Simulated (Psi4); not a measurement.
# NClO (nitrosyl chloride): HF/cc-pVTZ

What is the vertical ionisation energy of NClO (nitrosyl chloride) at HF/cc-pVTZ? 

The results are computed with Psi4 1.11.

8 further runs of the same task are left out: 8 that didn't finish.

**Experimental background.**

NIST CCCBDB quotes, for the gas: dipole moment 1.9 D.

The runs below are set against these values where they give the same quantity.

## Step 1: The molecule

The species is NClO (3 atoms), meant as a singlet with charge 0. As SMILES, `O=NCl`. Geometry: relaxed at PBE0-D4/def2-TZVP.

Bond lengths: O1–N2 1.127 Å, N2–Cl3 1.944 Å. Angles: O1–N2–Cl3 113.9°.

## Step 2: Energy and gradient at HF/cc-pVTZ

The input, calc.dat:

```
memory 2200 mb

molecule geom {
  O      1.000080    -0.338330     0.513880
  N      0.052050    -0.599550    -0.035840
  Cl    -1.052130     0.937900    -0.478040
  symmetry c1
}

set basis cc-pVTZ
set reference rhf
set puream true
set e_convergence 1e-09
set d_convergence 1e-08
set scf_type pk

e, wfn = gradient("scf", return_wfn=True)
oeprop(wfn, "DIPOLE", "MAYER_INDICES", "QUADRUPOLE", title="SCF")
```

Run with:

```
$ psi4 -i calc.dat -o calc.out -n 1
```

calc.out:

```text
[...]
  Running in c1 symmetry.
[...]
  Nuclear repulsion =   86.249462462367376
[...]
  Multiplicity = 1
[...]
  Nalpha       = 16
  Nbeta        = 16
[...]
    Number of basis functions: 94
[...]
   @RHF iter   1:  -588.69768750153867   -6.10452e-01   4.21726e-03 DIIS/ADIIS
[...]
   @RHF iter  13:  -588.76945303352147   -2.43290e-11   9.03440e-09 DIIS
[...]
    Orbital Energies [Eh]
    ---------------------
    Doubly Occupied:
       1A   -104.832806     2A    -20.751323     3A    -15.846185
       4A    -10.557185     5A     -8.023491     6A     -8.021729
       7A     -8.021612     8A     -1.691445     9A     -1.109717
      10A     -0.963145    11A     -0.775446    12A     -0.763875
      13A     -0.729856    14A     -0.458705    15A     -0.458210
      16A     -0.428201
[...]
  @RHF Final Energy:  -588.76945303352147
   => Energetics <=
    Nuclear Repulsion Energy =             86.2494624623673758
    One-Electron Energy =                -983.1719655363659740
    Two-Electron Energy =                 308.1530500404770692
    Total Energy =                       -588.7694530335214722
[...]
  -Total Gradient:
     Atom            X                  Y                   Z
    ------   -----------------  -----------------  -----------------
       1        0.065880860763     0.011063127393     0.000000000000
       2       -0.056599472134    -0.018828875310    -0.000000000000
       3       -0.009281388631     0.007765747916     0.000000000000
[...]
 Multipole Moments:
 ------------------------------------------------------------------------------------
     Multipole            Electronic (a.u.)      Nuclear  (a.u.)        Total (a.u.)
 ------------------------------------------------------------------------------------
 L = 1.  Multiply by 2.5417464519 to convert [e a0] to [Debye]
 Dipole X            :         -0.2258426            0.7519124            0.5260698
 Dipole Y            :          0.0554262           -0.5940577           -0.5386315
 Dipole Z            :         -0.0000000            0.0000000           -0.0000000
 Magnitude           :                                                    0.7529099
 L = 2.  Multiply by 1.3450342976 to convert [e a0^2] to [Debye ang]
 Quadrupole XX       :       -122.3411615          104.6605150          -17.6806465
 Quadrupole XY       :         66.2702408          -66.7119081           -0.4416673
[...]
```

Run time: 41 s. Hardware: 1 thread of Intel Xeon at 2.50GHz (Skylake/Cascade Lake), shared host; peak memory 0.54 GiB.

## Step 3: The doublet cation: a single-point energy at UHF/cc-pVTZ

The input, clno.in:

```
memory 2200 MB

molecule {
  1 2
  O      1.88987730    -0.63935104     0.97109246
  N      0.09836024    -1.13298530    -0.06772778
  Cl    -1.98823755     1.77237413    -0.90336468
  units au
  symmetry c1
}

set basis cc-pVTZ
set reference uhf
set puream true
set e_convergence 1e-09
set d_convergence 1e-08
set scf_type pk
set maxiter 100

energy('scf')
```

Run with:

```
$ psi4 -i clno.in -o clno.out -n 1
```

clno.out:

```text
[...]
  Running in c1 symmetry.
[...]
  Nuclear repulsion =   86.249462504847045
[...]
  Multiplicity = 2
[...]
  Nalpha       = 16
  Nbeta        = 15
[...]
    Number of basis functions: 94
[...]
   @UHF iter   1:  -588.19880371036959   -1.11568e-01   5.95454e-03 DIIS/ADIIS
[...]
   @UHF iter  28:  -588.39790728942205   -5.34328e-12   6.33838e-09 DIIS
[...]
   @S^2 Observed:                9.845803834E-01
[...]
    Orbital Energies [Eh]
    ---------------------
    Alpha Occupied:
       1A   -105.172659     2A    -21.152413     3A    -16.161202
       4A    -10.892963     5A     -8.373429     6A     -8.353504
       7A     -8.353337     8A     -2.053094     9A     -1.445305
      10A     -1.307953    11A     -1.153672    12A     -1.098274
      13A     -1.094162    14A     -0.802521    15A     -0.762898
      16A     -0.762009
    Alpha Virtual:
      17A     -0.253153    18A     -0.217677    19A      0.100768
      20A      0.212080    21A      0.253420    22A      0.261995
      23A      0.294267    24A      0.297078    25A      0.306694
[...]
  @UHF Final Energy:  -588.39790728942205
   => Energetics <=
    Nuclear Repulsion Energy =             86.2494625048470454
    One-Electron Energy =                -972.7224870779524508
    Two-Electron Energy =                 298.0751172836833689
    Total Energy =                       -588.3979072894219371
  UHF NO Occupations:
  HONO-2 :   14  A 1.9511959
  HONO-1 :   15  A 1.9341601
[...]
 Multipole Moments:
 ------------------------------------------------------------------------------------
     Multipole            Electronic (a.u.)      Nuclear  (a.u.)        Total (a.u.)
 ------------------------------------------------------------------------------------
 L = 1.  Multiply by 2.5417464519 to convert [e a0] to [Debye]
 Dipole X            :         -0.1107225            0.7519124            0.6411899
 Dipole Y            :          0.0455717           -0.5940577           -0.5484860
 Dipole Z            :          0.0000000           -0.0000000            0.0000000
 Magnitude           :                                                    0.8437780
[...]
```

It took 15 s on 1 thread of Intel Xeon at 2.50GHz (Skylake/Cascade Lake), shared host; peak memory 0.54 GiB.

## Step 4: Summary of results

At HF/cc-pVTZ:

| quantity | value |
| --- | --- |
| singlet NClO: total energy | -588.76945 Eh |
| singlet NClO: dipole moment | 1.91 D |
| singlet NClO: HOMO energy | -11.65 eV |
| singlet NClO: LUMO energy | 1.28 eV |
| singlet NClO: HOMO–LUMO gap | 12.93 eV |
| singlet NClO: largest force on an atom | 3.435 eV/Å |
| doublet cation: total energy | -588.39791 Eh |
| doublet cation: HOMO energy (highest over α and β) | -20.34 eV |
| doublet cation: LUMO energy (lowest over α and β) | -8.66 eV |
| doublet cation: ⟨S²⟩ | 0.985 |
| vertical ionisation energy (to the doublet cation) | 10.110 eV |

In words: Removing an electron at fixed nuclei costs 10.11 eV (233 kcal/mol). The largest force (singlet NClO) is 3.44 eV/Å: the shape isn't a stationary point for this species at this level. −ε(HOMO) before ionisation, 11.65 eV, is 1.54 eV above this ionisation energy. At HF/cc-pVTZ: The measured dipole moment is 1.90 D (NIST CCCBDB); the computed value is 0.01 D (0.7 %) too high. ⟨S²⟩ (doublet cation) is 0.98 where a pure doublet has 0.75: the reference is spin-contaminated.
